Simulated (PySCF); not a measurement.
H$_{2}$O$_{2}$, triplet, at the geometry of the source list (a higher spin typed on purpose: for a closed-shell molecule this is an excited state); CAMB3LYP/6-311G** (PySCF).

The PySCF input:
```python
from pyscf import gto, scf, dft

mol = gto.M(
    atom='''
O    -0.635400    0.005400    0.318000
O     0.635200    0.012700   -0.318200
H    -1.238900   -0.026000   -0.436000
H     1.239100    0.007900    0.436200
''',
    basis='6-311g**',
    charge=0,
    spin=2,
    verbose=4,
)

mf = dft.UKS(mol)
mf.xc = 'camb3lyp'
mf.level_shift = 1.0
mf.max_cycle = 100
mf.kernel()
```

It wrote (shortened):

```
PySCF version 2.14.0

[INPUT] verbose = 4
[INPUT] num. atoms = 4
[INPUT] num. electrons = 18
[INPUT] charge = 0
[INPUT] spin (= nelec alpha-beta = 2S) = 2
[INPUT] symmetry False subgroup None
[INPUT] Mole.unit = angstrom
[INPUT] Symbol           X                Y                Z      unit          X                Y                Z       unit  Magmom
[...]
nuclear repulsion = 37.3048080088715
number of shells = 24
number of NR pGTOs = 78
number of NR cGTOs = 48
basis = 6-311g**
ecp = {}

******** <class 'pyscf.dft.uks.UKS'> ********
method = UKS
initial guess = minao
damping factor = 0
level_shift factor = 1.0
DIIS = <class 'pyscf.scf.diis.CDIIS'>
diis_start_cycle = 1
diis_space = 8
diis_damp = 0
SCF conv_tol = 1e-09
SCF conv_tol_grad = None
SCF max_cycles = 100
direct_scf = True
direct_scf_tol = 1e-13
number electrons alpha = 10  beta = 8
XC library pyscf.dft.libxc version 7.1.2
    S. Lehtola, C. Steigemann, M. J. T. Oliveira, and M. A. L. Marques,  SoftwareX 7, 1–5 (2018)
XC functionals = camb3lyp
    T. Yanai, D. P. Tew, and N. C. Handy,  Chem. Phys. Lett. 393, 51 (2004)
radial grids:
    Treutler-Ahlrichs [JCP 102, 346 (1995); DOI:10.1063/1.469408] (M4) radial grids

becke partition: Becke, JCP 88, 2547 (1988); DOI:10.1063/1.454033
pruning grids: <function nwchem_prune>
grids dens level: 3
symmetrized grids: False
atomic radii adjust function: <function treutler_atomic_radii_adjust>
small_rho_cutoff = 0
Set gradient conv threshold to 3.16228e-05
tot grids = 47784
init E= -151.568500257285

cycle= 1 E= -151.306002526716  delta_E= 0.262  |g|= 0.368  |ddm|= 1.49
cycle= 2 E= -151.364286750357  delta_E= -0.0583  |g|= 0.123  |ddm|= 0.289
cycle= 3 E= -151.373187554004  delta_E= -0.0089  |g|= 0.0599  |ddm|= 0.104
cycle= 4 E= -151.375966899213  delta_E= -0.00278  |g|= 0.0326  |ddm|= 0.0788
cycle= 5 E= -151.376965129198  delta_E= -0.000998  |g|= 0.0194  |ddm|= 0.0497
cycle= 6 E= -151.377415919283  delta_E= -0.000451  |g|= 0.0132  |ddm|= 0.0388
cycle= 7 E= -151.377689949715  delta_E= -0.000274  |g|= 0.0104  |ddm|= 0.0332
cycle= 8 E= -151.377898012797  delta_E= -0.000208  |g|= 0.00871  |ddm|= 0.0315
cycle= 9 E= -151.378059885391  delta_E= -0.000162  |g|= 0.00755  |ddm|= 0.0294
cycle= 10 E= -151.378182184628  delta_E= -0.000122  |g|= 0.00706  |ddm|= 0.0272
cycle= 11 E= -151.378267823173  delta_E= -8.56e-05  |g|= 0.00604  |ddm|= 0.0229
cycle= 12 E= -151.378331422271  delta_E= -6.36e-05  |g|= 0.00563  |ddm|= 0.0216
cycle= 13 E= -151.37837535815  delta_E= -4.39e-05  |g|= 0.00501  |ddm|= 0.0184
cycle= 14 E= -151.378405278734  delta_E= -2.99e-05  |g|= 0.00436  |ddm|= 0.0155
cycle= 15 E= -151.378424785194  delta_E= -1.95e-05  |g|= 0.00362  |ddm|= 0.0125
cycle= 16 E= -151.378437147918  delta_E= -1.24e-05  |g|= 0.00311  |ddm|= 0.0101
cycle= 17 E= -151.378445109842  delta_E= -7.96e-06  |g|= 0.00252  |ddm|= 0.00792
cycle= 18 E= -151.378450057336  delta_E= -4.95e-06  |g|= 0.00208  |ddm|= 0.00629
cycle= 19 E= -151.378453157823  delta_E= -3.1e-06  |g|= 0.00166  |ddm|= 0.00489
cycle= 20 E= -151.378455077067  delta_E= -1.92e-06  |g|= 0.00132  |ddm|= 0.00383
cycle= 21 E= -151.378456246401  delta_E= -1.17e-06  |g|= 0.00105  |ddm|= 0.00294
cycle= 22 E= -151.378456963337  delta_E= -7.17e-07  |g|= 0.000816  |ddm|= 0.00226
cycle= 23 E= -151.378457406899  delta_E= -4.44e-07  |g|= 0.00065  |ddm|= 0.00181
cycle= 24 E= -151.378457683127  delta_E= -2.76e-07  |g|= 0.000525  |ddm|= 0.00144
cycle= 25 E= -151.378457856804  delta_E= -1.74e-07  |g|= 0.000421  |ddm|= 0.00114
cycle= 26 E= -151.378457964443  delta_E= -1.08e-07  |g|= 0.000336  |ddm|= 0.000896
cycle= 27 E= -151.378458030846  delta_E= -6.64e-08  |g|= 0.000265  |ddm|= 0.000699
cycle= 28 E= -151.378458071387  delta_E= -4.05e-08  |g|= 0.000206  |ddm|= 0.000538
cycle= 29 E= -151.378458096063  delta_E= -2.47e-08  |g|= 0.00016  |ddm|= 0.000418
cycle= 30 E= -151.378458111045  delta_E= -1.5e-08  |g|= 0.000125  |ddm|= 0.000325
cycle= 31 E= -151.378458120193  delta_E= -9.15e-09  |g|= 9.78e-05  |ddm|= 0.000255
cycle= 32 E= -151.378458125797  delta_E= -5.6e-09  |g|= 7.7e-05  |ddm|= 0.0002
cycle= 33 E= -151.378458129238  delta_E= -3.44e-09  |g|= 6.04e-05  |ddm|= 0.000157
cycle= 34 E= -151.37845813135  delta_E= -2.11e-09  |g|= 4.73e-05  |ddm|= 0.000122
cycle= 35 E= -151.378458132641  delta_E= -1.29e-09  |g|= 3.68e-05  |ddm|= 9.53e-05
cycle= 36 E= -151.378458133429  delta_E= -7.88e-10  |g|= 2.87e-05  |ddm|= 7.42e-05
Extra cycle  E= -151.378458134006  delta_E= -5.77e-10  |g|= 3.79e-05  |ddm|= 0.000168
converged SCF energy = -151.378458134006  <S^2> = 2.0074763  2S+1 = 3.0049801
```
